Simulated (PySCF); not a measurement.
Computed NMR parameters against published values

Mapped SMILES: `[CH3:1][CH:2]([CH3:3])[CH:4]=[O:5]` (H(Xn): hydrogen on atom n).

[PySCF 2.14: geometry from PBE0-D3(BJ)/def2-TZVP; shieldings: GIAO B97-2/pcSseg-2; single conformer; rapidly exchanging positions averaged; isolated molecule; non-relativistic]

Reference values: measured (solution, not stated per compound (mostly CDCl3 or CCl4); Pretsch, Buehlmann, Badertscher, Structure Determination of Organic Compounds, 4th ed. (2009)).
| atoms | quantity | reference | computed | computed, scaled |
| --- | --- | --- | --- | --- |
| C2 | δ 13C | 41.1 | 46.5 | 42.8 |
| C1/C3 | δ 13C | 15.5 | 18.4 | 15.7 |
| H(C2) | δ 1H | 2.39 | 2.22 | 2.23 |
| H(C1)/H(C3) | δ 1H | 1.13 | 1.04 | 1.12 |

Reference values: measured (liquid, neat, 295 K; 17O NMR survey of organic solvents and oxofluorinated compounds, PMC5915748).
```json
{"atoms": "O5", "quantity": "δ 17O vs D2O (external)", "reference": "580.7", "computed": "–", "computed, scaled": "574.9"}
```

Computed shifts are σ(ref) − σ with the named reference compound (TMS for H and C) calculated as an isolated molecule at the same level. The measured values may be among those fitted. Empirical linear scaling, fitted to shifts measured mostly in CDCl3 for H and C (δ vs TMS): 13C: δ = 176.83 − 0.965σ (rms 2.0 ppm, 507 shifts, 2.1 ppm with the 1 outlier that the fit left out); 1H: δ = 29.81 − 0.938σ (rms 0.14 ppm, 293 shifts, 0.16 ppm with the 4 outliers that the fit left out); 17O: δ = 275.01 − 0.945σ (rms 12.8 ppm, 79 shifts vs liquid water, solution or neat liquid). A few per cent of atoms miss by over 2 rms, more outside the fitted compound classes.

Question: How far are the unscaled 13C shifts from the references?

Answer: Mean signed difference +4.15 ppm, mean absolute 4.15 ppm over 2 comparisons; the largest is +5.4 ppm at C2 (sp3 CH α to a carbonyl).

Question: How far are the unscaled 1H shifts from the references?

Answer: Mean signed difference -0.13 ppm, mean absolute 0.13 ppm over 2 comparisons; the largest is -0.17 ppm at H(C2) (hydrogen on an sp3 CH α to a carbonyl).

The B97-2/pcSseg-2 NMR shielding run behind this (13 atoms in its input) needed 24 s (wall time) on one thread of Arm Neoverse V2, with a peak memory of 1.1 GiB. The host was shared, so the time is rough.
